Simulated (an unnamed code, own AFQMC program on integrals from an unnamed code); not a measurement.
# BNH₂ (singlet): quantum Monte Carlo beside coupled cluster at distance B1–N2 = 3.763 Å, cc-pVDZ

Aim: compute BNH₂ (singlet) with auxiliary-field quantum Monte Carlo on the same integrals as coupled cluster, and set the energies side by side.

Method: cc-pVDZ, frozen cores; program: unnamed code, Gaussian basis, and an in-house AFQMC program on its integrals; all values are calculated.

To be run: PBE (unrestricted); r2SCAN (unrestricted); PBE0 (unrestricted); B3LYP (unrestricted); wB97M-V (unrestricted); B2PLYP (unrestricted); CCSD(T) on RHF; CCSDT(Q) on RHF; Phaseless AFQMC, CISD trial on RHF; Phaseless AFQMC, single-determinant trial on RHF; UHF; CCSD(T) on UHF; CCSDT(Q) on UHF; Phaseless AFQMC, CISD trial on UHF; Phaseless AFQMC, single-determinant trial on UHF.

3 further runs of the same task are left out: 3 that didn't finish.

## (1) What is computed

The geometry derives from a PBE0/def2-TZVP stationary point (not a proven minimum). One bond is set to the value named and the two fragments are kept rigid.

4 atoms, charge 0, spin multiplicity 1.

Atoms are counted from 1 here; the program's logs count them from 0.

Bond lengths: N2–H3 1.011 Å, N2–H4 1.011 Å. Angles: H3–N2–H4 114.6°.

## (2) PBE (unrestricted)

in.yaml reads:

```yaml
crystal:
  periodic: [false, false, false]
  atoms:
    - {symbol: B, position_ang: [0.000000, 0.000000, 2.287978]}
    - {symbol: N, position_ang: [0.000000, 0.000000, -1.475022]}
    - {symbol: H, position_ang: [0.000000, 0.850874, -2.021516]}
    - {symbol: H, position_ang: [0.000000, -0.850874, -2.021516]}
basis:
  gaussian: {orbitals: cc-pVDZ}
magnetization: {spin_polarized: true, initial_magnetization: 0}
hamiltonian: {xc: {name: PBE}}
output: {orbitals: {seedname: orbitals}}
```

Started as:

```sh
$ dft run in.yaml --threads 1 --pin off --events-out ev --progress --plain --max-ram 1382MiB
```

What it wrote:

```text
Functional definition: PBE
  name "PBE"
  cite "Perdew, Burke & Ernzerhof, Phys. Rev. Lett. 77, 3865 (1996) doi:10.1103/PhysRevLett.77.3865"
  parent pbe
  parameter kappa = 0.804
  parameter beta = 0.06672455060314922
  exchange = pbe_x(kappa = kappa, mu = beta*pi^2/3)
  correlation = pbe_c(beta = beta)
468 factors; their error is unknown
mean field evaluation 1: about -2171.0446 eV, gradient 5.2e1 eV
mean field evaluation 2: about -1867.1929 eV, gradient 1.2e2 eV
mean field evaluation 4: about -1903.8302 eV, gradient 1.0e2 eV
mean field evaluation 8: about -2180.2554 eV, gradient 1.6e1 eV
mean field evaluation 16: about -2187.2579 eV, gradient 3.6e-4 eV
mean field evaluation 32: about -2188.0507 eV, gradient 7.2e-3 eV
mean field evaluation 64: about -2180.4161 eV, gradient 1.5e1 eV
mean field evaluation 96: about -2187.2711 eV, gradient 7.5e0 eV
mean field evaluation 128: about -2188.0411 eV, gradient 8.9e-2 eV
mean field evaluation 160: about -2187.7797 eV, gradient 3.2e0 eV
mean field -2188.05111834 eV, -80.4093954847 hartree, gradient 5.4e-6 eV, S^2 0.932735; 16 other end points of the search recorded, 0 dependent functions left out
reference -2188.05115438 eV, -80.4093968091 hartree; 7, 7 occupied and 31, 31 virtual orbitals, 468 factors
Total energy: -2188.05115438 eV, -80.4093968091 hartree
```

It took 6.5 s on 1 thread of Arm Neoverse V1, shared host.

From the report: ⟨S²⟩ of the determinant 0.933 (pure singlet: 0.00). The determinant is far from a pure spin state, so its energy mixes those of several spin states (harmless only where they are near-degenerate, as at dissociation).

## (3) r2SCAN (unrestricted)

Edit in.yaml of step 2 so:

```diff
@@ -10,3 +10,2 @@
 magnetization: {spin_polarized: true, initial_magnetization: 0}
-hamiltonian: {xc: {name: PBE}}
-output: {orbitals: {seedname: orbitals}}
+hamiltonian: {xc: {name: r2SCAN}}
```

Same command.

What it wrote, cut to the lines that bear on the results:

```text
Functional definition: r2SCAN
  name "r2SCAN"
  cite "Furness, Kaplan, Ning, Perdew & Sun, J. Phys. Chem. Lett. 11, 8208 (2020) doi:10.1021/acs.jpclett.0c02405"
  cite "Furness, Kaplan, Ning, Perdew & Sun, J. Phys. Chem. Lett. 11, 9248 (2020) doi:10.1021/acs.jpclett.0c03077"
  parent r2scan
[...]
468 factors; their error is unknown
[...]
mean field -2189.96088491 eV, -80.4795781117 hartree, gradient 4.0e-6 eV, S^2 1.004614; 17 other end points of the search recorded, 0 dependent functions left out
reference -2189.96089603 eV, -80.4795785202 hartree; 7, 7 occupied and 31, 31 virtual orbitals, 468 factors
Total energy: -2189.96089603 eV, -80.4795785202 hartree
```

Wall time 19 s (1 thread of Arm Neoverse V1, shared host).

From the report: ⟨S²⟩ of the determinant 1.005 (pure singlet: 0.00). The determinant is far from a pure spin state, so its energy mixes those of several spin states (harmless only where they are near-degenerate, as at dissociation).

## (4) PBE0 (unrestricted)

Edit in.yaml of step 3 so:

```diff
@@ -10,2 +10,3 @@
 magnetization: {spin_polarized: true, initial_magnetization: 0}
-hamiltonian: {xc: {name: r2SCAN}}
+hamiltonian: {xc: {name: PBE0}}
+output: {orbitals: {seedname: orbitals}}
```

Same command.

What it wrote, cut to the lines that bear on the results:

```text
Functional definition: PBE0
  name "PBE0"
  cite "Adamo & Barone, J. Chem. Phys. 110, 6158 (1999) doi:10.1063/1.478522"
  cite "Perdew, Burke & Ernzerhof, Phys. Rev. Lett. 77, 3865 (1996) doi:10.1103/PhysRevLett.77.3865"
  parent pbe
[...]
357 factors; integrals over basis functions are off by at most 1.2e-3 eV
[...]
mean field -2188.50418359 eV, -80.4260453255 hartree, gradient 1.8e-6 eV, S^2 1.006705; 9 other end points of the search recorded, 0 dependent functions left out
reference -2188.50420863 eV, -80.4260462457 hartree; 7, 7 occupied and 31, 31 virtual orbitals, 357 factors
Total energy: -2188.50420863 eV, -80.4260462457 hartree
```

Run time: 9 s. Hardware: 1 thread of Arm Neoverse V1, shared host.

From the report: ⟨S²⟩ of the determinant 1.007 (pure singlet: 0.00). The determinant is far from a pure spin state, so its energy mixes those of several spin states (harmless only where they are near-degenerate, as at dissociation).

## (5) B3LYP (unrestricted)

Edit in.yaml of step 4 so:

```diff
@@ -10,3 +10,2 @@
 magnetization: {spin_polarized: true, initial_magnetization: 0}
-hamiltonian: {xc: {name: PBE0}}
-output: {orbitals: {seedname: orbitals}}
+hamiltonian: {xc: {name: B3LYP}}
```

The command is unchanged.

What it wrote, cut to the lines that bear on the results:

```text
Functional definition: B3LYP
  name "B3LYP"
  cite "Stephens, Devlin, Chabalowski & Frisch, J. Phys. Chem. 98, 11623 (1994) doi:10.1021/j100096a001"
  cite "Becke, Phys. Rev. A 38, 3098 (1988) doi:10.1103/PhysRevA.38.3098"
  cite "Lee, Yang & Parr, Phys. Rev. B 37, 785 (1988) doi:10.1103/PhysRevB.37.785"
  cite "Vosko, Wilk & Nusair, Can. J. Phys. 58, 1200 (1980) doi:10.1139/p80-159"
[...]
357 factors; integrals over basis functions are off by at most 1.2e-3 eV
[...]
mean field -2191.52394812 eV, -80.5370196253 hartree, gradient 6.4e-7 eV, S^2 1.001083; 9 other end points of the search recorded, 0 dependent functions left out
reference -2191.52418077 eV, -80.5370281748 hartree; 7, 7 occupied and 31, 31 virtual orbitals, 357 factors
Total energy: -2191.52418077 eV, -80.5370281748 hartree
```

It took 4.9 s on 1 thread of Arm Neoverse V1, shared host.

From the report: ⟨S²⟩ of the determinant 1.001 (pure singlet: 0.00). The determinant is far from a pure spin state, so its energy mixes those of several spin states (harmless only where they are near-degenerate, as at dissociation).

## (6) wB97M-V (unrestricted)

Edit in.yaml of step 5 so:

```diff
@@ -10,2 +10,3 @@
 magnetization: {spin_polarized: true, initial_magnetization: 0}
-hamiltonian: {xc: {name: B3LYP}}
+hamiltonian: {xc: {name: wB97M-V}}
+output: {orbitals: {seedname: orbitals}}
```

Same command.

What it wrote, cut to the lines that bear on the results:

```text
Functional definition: wB97M-V
  name "wB97M-V"
  cite "Mardirossian & Head-Gordon, J. Chem. Phys. 144, 214110 (2016) doi:10.1063/1.4952647"
  cite "Becke, J. Chem. Phys. 107, 8554 (1997) doi:10.1063/1.475007"
  cite "Vydrov & Van Voorhis, J. Chem. Phys. 133, 244103 (2010) doi:10.1063/1.3521275"
  # Of w^i u^j: cxij and so on, Table III.
[...]
  gx(w, u) = 1 - cx + cx01*u + cx10*w
  gss(w, u) = css00 + css04*u^4 + css10*w + css20*w^2 + css43*w^4*u^3
  gos(w, u) = cos00 + cos10*w + (cos20 + cos21*u)*w^2 + (cos60 + cos61*u)*w^6
[...]
      + integral(e_c_pw_mod_opposite_spin*gos(b97_w_opposite, b97_u_opposite)) + vv10(b, c)
357 factors; integrals over basis functions are off by at most 1.2e-3 eV
116 factors; integrals over basis functions are off by at most 1.2e-5 eV
[...]
mean field -2190.26868149 eV, -80.4908894272 hartree, gradient 6.0e-6 eV, S^2 1.003527; 8 other end points of the search recorded, 0 dependent functions left out
reference -2190.26871674 eV, -80.4908907228 hartree; 7, 7 occupied and 31, 31 virtual orbitals, 357 factors
Total energy: -2190.26871674 eV, -80.4908907228 hartree
```

Run time: 35 s. Hardware: 1 thread of Arm Neoverse V1, shared host.

From the report: ⟨S²⟩ of the determinant 1.004 (pure singlet: 0.00). The determinant is far from a pure spin state, so its energy mixes those of several spin states (harmless only where they are near-degenerate, as at dissociation).

## (7) B2PLYP (unrestricted)

Edit in.yaml of step 6 so:

```diff
@@ -10,3 +10,3 @@
 magnetization: {spin_polarized: true, initial_magnetization: 0}
-hamiltonian: {xc: {name: wB97M-V}}
-output: {orbitals: {seedname: orbitals}}
+hamiltonian: {xc: {name: B2PLYP}}
+correlation: {electrons: outside_noble_gas}
```

Launched as before.

What it wrote, cut to the lines that bear on the results:

```text
Functional definition: B2PLYP
  name "B2PLYP"
  cite "Grimme, J. Chem. Phys. 124, 034108 (2006) doi:10.1063/1.2148954"
  cite "Becke, Phys. Rev. A 38, 3098 (1988) doi:10.1103/PhysRevA.38.3098"
  cite "Lee, Yang & Parr, Phys. Rev. B 37, 785 (1988) doi:10.1103/PhysRevB.37.785"
[...]
357 factors; integrals over basis functions are off by at most 1.2e-3 eV
[...]
mean field -2187.49082252 eV, -80.3888049932 hartree, gradient 9.3e-11 eV, S^2 1.008723; 10 other end points of the search recorded, 0 dependent functions left out
2 core orbitals not correlated: weight in the atoms' cores, before any rotation towards them, 1.000 or more for the frozen orbitals, at most 0.000 for the correlated occupied ones
reference -2187.49096195 eV, -80.3888101172 hartree; 5, 5 occupied and 31, 31 virtual orbitals, 357 factors
second order -6.00208634 eV of doubles, -0.00000000 eV of singles
Total energy: -2189.11152527 eV, -80.4483647205 hartree
```

It took 10 s on 1 thread of Arm Neoverse V1, shared host.

From the report: ⟨S²⟩ of the determinant 1.009 (pure singlet: 0.00). The determinant is far from a pure spin state, so its energy mixes those of several spin states (harmless only where they are near-degenerate, as at dissociation).

## (8) CCSD(T) on RHF

Edit in.yaml of step 7 so:

```diff
@@ -9,4 +9,3 @@
   gaussian: {orbitals: cc-pVDZ}
-magnetization: {spin_polarized: true, initial_magnetization: 0}
-hamiltonian: {xc: {name: B2PLYP}}
-correlation: {electrons: outside_noble_gas}
+magnetization: {spin_polarized: false}
+correlation: {method: ccsd_t, electrons: outside_noble_gas, hamiltonian_folder: ham}
```

The command is unchanged.

What it wrote, cut to the lines that bear on the results:

```text
Functional definition: HF
  name "HF"
  cite "Fock, Z. Phys. 61, 126 (1930) doi:10.1007/BF01340294"
  parent pbe
[...]
357 factors; integrals over basis functions are off by at most 1.2e-3 eV
[...]
mean field -2174.61584996 eV, -79.9156584784 hartree, gradient 1.6e-6 eV, S^2 0.000000; 17 other end points of the search recorded, 0 dependent functions left out; unrestricted orbitals would lower it
[...]
determinant -2174.61584996 eV, -79.9156584784 hartree, with singles and doubles -2183.61200408 eV, -80.2462610446 hartree
determinant -2174.60731324 eV, -79.9153447598 hartree, with singles and doubles -2183.66352219 eV, -80.2481543001 hartree
determinant -2174.41136226 eV, -79.9081436940 hartree, with singles and doubles -2182.61295936 eV, -80.2095468283 hartree
determinant -2174.33146760 eV, -79.9052076196 hartree, with singles and doubles -2178.19679269 eV, -80.0472556965 hartree
[...]
determinant -2174.60731324 eV, -79.9153447598 hartree, with singles and doubles -2183.66352197 eV, -80.2481542919 hartree
determinant -2174.60731324 eV, -79.9153447598 hartree, with singles and doubles -2184.70573163 eV, -80.2864547907 hartree
[...]
unrestricted determinant -2179.53203527 eV, -80.0963249564 hartree, S^2 1.0164
2 core orbitals not correlated: weight in the atoms' cores, before any rotation towards them, 1.000 or more for the frozen orbitals, at most 0.000 for the correlated occupied ones
reference -2174.60731324 eV, -79.9153447598 hartree; 5, 5 occupied and 31, 31 virtual orbitals, 357 factors
second order -9.08308551 eV of doubles, -0.00000000 eV of singles
cycle   1  -7.45003763 eV  change    -1.5e0 eV  update   1.5e-1
[...]
cycle  24  -10.09840854 eV  change    2.5e-6 eV  update   3.9e-7
perturbative correction -2.25820633 eV, -0.0829875520 hartree
WARN: the results are in doubt because among natural orbitals full CI differs from the method by +0.269 eV
Total energy: -2186.96392812 eV, -80.3694419809 hartree
In doubt: among natural orbitals full CI differs from the method by +0.269 eV
```

Wall time 5.5 s (1 thread of Arm Neoverse V1, shared host).

From the report: correlation -12.3566 eV; T1 0.123; largest double amplitude 0.91. The program marks this result as in doubt; its last lines say why.

This run also writes the integrals to the folder ham.

## (9) CCSDT(Q) on RHF

Edit in.yaml of step 8 so:

```diff
@@ -10,2 +10,2 @@
 magnetization: {spin_polarized: false}
-correlation: {method: ccsd_t, electrons: outside_noble_gas, hamiltonian_folder: ham}
+correlation: {method: ccsdt_q, electrons: outside_noble_gas}
```

The command is unchanged.

What it wrote, cut to the lines that bear on the results:

```text
Functional definition: HF
  name "HF"
  cite "Fock, Z. Phys. 61, 126 (1930) doi:10.1007/BF01340294"
  parent pbe
[...]
668 factors; integrals over basis functions are off by at most 1.3e-7 eV
[...]
mean field -2174.61589151 eV, -79.9156600054 hartree, gradient 2.1e-6 eV, S^2 0.000000; 16 other end points of the search recorded, 0 dependent functions left out; unrestricted orbitals would lower it
[...]
determinant -2174.61589151 eV, -79.9156600054 hartree, with singles and doubles -2183.61206917 eV, -80.2462634367 hartree
determinant -2174.60737147 eV, -79.9153468998 hartree, with singles and doubles -2183.66355757 eV, -80.2481556002 hartree
determinant -2174.41139899 eV, -79.9081450438 hartree, with singles and doubles -2182.61297857 eV, -80.2095475342 hartree
determinant -2174.33152916 eV, -79.9052098818 hartree, with singles and doubles -2178.16368081 eV, -80.0460388574 hartree
[...]
determinant -2174.60737147 eV, -79.9153468998 hartree, with singles and doubles -2183.66355787 eV, -80.2481556114 hartree
determinant -2174.60737147 eV, -79.9153468998 hartree, with singles and doubles -2184.70577387 eV, -80.2864563430 hartree
unrestricted determinant -2179.53207531 eV, -80.0963264276 hartree, S^2 1.0164
2 core orbitals not correlated: weight in the atoms' cores, before any rotation towards them, 1.000 or more for the frozen orbitals, at most 0.000 for the correlated occupied ones
reference -2174.60737147 eV, -79.9153468998 hartree; 5, 5 occupied and 31, 31 virtual orbitals, 668 factors
second order -9.08310229 eV of doubles, -0.00000000 eV of singles
cycle   1  -7.45003109 eV  change    -1.5e0 eV  update   1.6e-1
[...]
cycle  32  -11.01444379 eV  change   -1.8e-7 eV  update   8.0e-8
perturbative correction -0.06796155 eV, -0.0024975408 hartree
WARN: these amplitudes may be one of several solutions (largest doubles amplitude 1.12, level shift 8.91 eV)
Total energy: -2185.68977681 eV, -80.3226177840 hartree
```

Wall time 16 s (1 thread of Arm Neoverse V1, shared host).

From the report: correlation -11.0824 eV; T1 0.138; largest double amplitude 1.12. The report flags that the cluster equations may have other roots.

## (10) Phaseless AFQMC, CISD trial on RHF

It reads the integrals that the CCSD(T) run on this determinant wrote.

Started as:

```sh
$ afqmc ham --method phaseless --trial cisd --walkers 60 --populations 1 --least-time 40 --time-step 0.005 --steps-per-block 50 --equilibration-blocks 40 --max-blocks 300 --target-error 0.00076 --factor-cut 1e-05 --seed 1753 --release-times 0.24,0.51,0.99,1.62,2.4 --release-step 0.03 --release-every 4 --taylor-order 6
```

What it wrote:

```text
orbitals 36  electrons 5 5  factors 244 of 357
reference energy -79.91534476 Eh
CCSD correlation -0.37110918 Eh in 19 cycles, weight of the determinant in the CISD state 0.4843
energy of the start -80.286454 Eh
 block  time / (1/Eh)  mean weight  energy / Eh
     1     0.250  1.0007  -80.278392
     2     0.500  1.0011  -80.282155
     3     0.750  0.9977  -80.286310
     4     1.000  1.0000  -80.278678
     5     1.250  0.9994  -80.278665
     6     1.500  0.9995  -80.299578
     7     1.750  0.9977  -80.320541
     8     2.000  1.0000  -80.309351
     9     2.250  0.9989  -80.288963
    10     2.500  0.9996  -80.303499
    17     4.250  1.0029  -80.304181
    25     6.250  1.0012  -80.342255
    33     8.250  0.9984  -80.359311
    41    10.250  1.0023  -80.287973
    49    12.250  0.9989  -80.268060
    57    14.250  0.9999  -80.406030
    65    16.250  1.0034  -80.325718
    73    18.250  1.0005  -80.304329
    81    20.250  0.9977  -80.304124
    89    22.250  0.9989  -80.258251
    97    24.250  0.9971  -80.282942
   105    26.250  1.0026  -80.296251
   113    28.250  1.0013  -80.307956
   121    30.250  1.0021  -80.296988
   129    32.250  0.9976  -80.303850
   137    34.250  0.9975  -80.296322
   145    36.250  1.0014  -80.303318
   153    38.250  1.0017  -80.295477
   161    40.250  0.9992  -80.295687
   169    42.250  1.0007  -80.287563
   177    44.250  1.0017  -80.271035
   185    46.250  1.0017  -80.289369
   193    48.250  1.0006  -80.291357
   201    50.250  1.0002  -80.287097
   209    52.250  0.9975  -80.295001
   217    54.250  1.0004  -80.290845
   225    56.250  1.0019  -80.301991
   233    58.250  1.0027  -80.301065
   241    60.250  0.9987  -80.318673
   249    62.250  0.9997  -80.307651
   257    64.250  0.9994  -80.285618
   265    66.250  1.0001  -80.297935
   273    68.250  1.0019  -80.277434
   281    70.250  1.0001  -80.287588
   289    72.250  0.9997  -80.301684
   297    74.250  1.0009  -80.282083
   305    76.250  1.0000  -80.276192
   313    78.250  0.9972  -80.291122
   321    80.250  0.9961  -80.290872
   329    82.250  0.9994  -80.307416
   337    84.250  0.9970  -80.299496
blocks merged  error / Eh  count
     1  0.001103  300
     2  0.001362  150
     4  0.001580  75
     8  0.001756  37
    16  0.002011  18
    32  0.002475  9
released: time / (1/Eh)  energy / Eh  error  mean overlap
  0.24  -80.303566  0.002854  0.9985
  0.51  -80.305900  0.002835  0.9912
  0.99  -80.308277  0.002152  0.9828
  1.62  -80.310691  0.003930  0.9778
  2.40  -80.320615  0.007617  0.9637
energy -80.300301 +/- 0.002011 Eh
```

Energy -2185.0825 ± 0.0547 eV. Caveats: constraint bias not in the error; error above the target; large difference. The error still grows with block length (0.0478 to 0.0674 eV), so the bar may be too small.

## (11) Phaseless AFQMC, single-determinant trial on RHF

It reads the integrals that the CCSD(T) run on this determinant wrote.

Started as:

```sh
$ afqmc ham --method phaseless --trial hf --walkers 120 --populations 1 --least-time 40 --time-step 0.005 --steps-per-block 20 --equilibration-blocks 160 --max-blocks 600 --target-error 0.00228 --factor-cut 1e-05 --seed 9283 --taylor-order 6
```

What it wrote:

```text
orbitals 36  electrons 5 5  factors 244 of 357
reference energy -79.91534476 Eh
CCSD correlation -0.37110918 Eh in 19 cycles, weight of the determinant in the CISD state 0.4843
energy of the start -79.915345 Eh
 block  time / (1/Eh)  mean weight  energy / Eh
     1     0.100  1.0020  -79.975023
     2     0.200  1.0031  -80.024264
     3     0.300  1.0023  -80.070532
     4     0.400  1.0035  -80.108333
     5     0.500  1.0014  -80.126970
     6     0.600  0.9997  -80.125240
     7     0.700  1.0007  -80.124283
     8     0.800  1.0009  -80.145701
     9     0.900  1.0023  -80.166012
    10     1.000  1.0035  -80.165893
    20     2.000  1.0023  -80.369667
    39     3.900  1.0003  -80.281634
    58     5.800  0.9999  -80.295075
    77     7.700  0.9993  -80.226484
    96     9.600  1.0012  -80.266406
   115    11.500  0.9982  -80.224450
   134    13.400  1.0007  -80.337988
   153    15.300  0.9999  -80.258628
   172    17.200  0.9996  -80.278895
   191    19.100  1.0011  -80.257266
   210    21.000  1.0005  -80.330319
   229    22.900  0.9994  -80.332684
   248    24.800  0.9990  -80.244870
   267    26.700  1.0000  -80.190224
   286    28.600  1.0003  -80.237548
   305    30.500  0.9984  -80.177014
   324    32.400  1.0021  -80.191858
   343    34.300  1.0010  -80.289586
   362    36.200  0.9986  -80.249216
   381    38.100  1.0012  -80.191454
   400    40.000  1.0026  -80.243966
   419    41.900  0.9992  -80.216876
   438    43.800  0.9996  -80.222897
   457    45.700  0.9995  -80.363386
   476    47.600  0.9999  -80.237726
   495    49.500  0.9999  -80.223859
   514    51.400  1.0034  -80.204395
   533    53.300  1.0038  -80.332732
   552    55.200  1.0010  -80.224823
   571    57.100  1.0002  -80.214758
   590    59.000  1.0018  -80.227994
   609    60.900  1.0020  -80.208299
   628    62.800  0.9988  -80.251504
   647    64.700  1.0004  -80.221692
   666    66.600  1.0026  -80.247341
   685    68.500  0.9983  -80.216521
   704    70.400  1.0022  -80.269894
   723    72.300  1.0005  -80.243785
   742    74.200  0.9988  -80.305542
blocks merged  error / Eh  count
     1  0.001876  600
     2  0.002412  300
     4  0.003173  150
     8  0.004032  75
    16  0.004997  37
    32  0.005689  18
    64  0.006976  9
energy -80.246225 +/- 0.005689 Eh
```

Energy -2183.6110 ± 0.1548 eV. Caveats: constraint bias not in the error; error above the target; large difference. The error still grows with block length (0.1360 to 0.1898 eV), so the bar may be too small.

(Continued in part 2 of 2.)
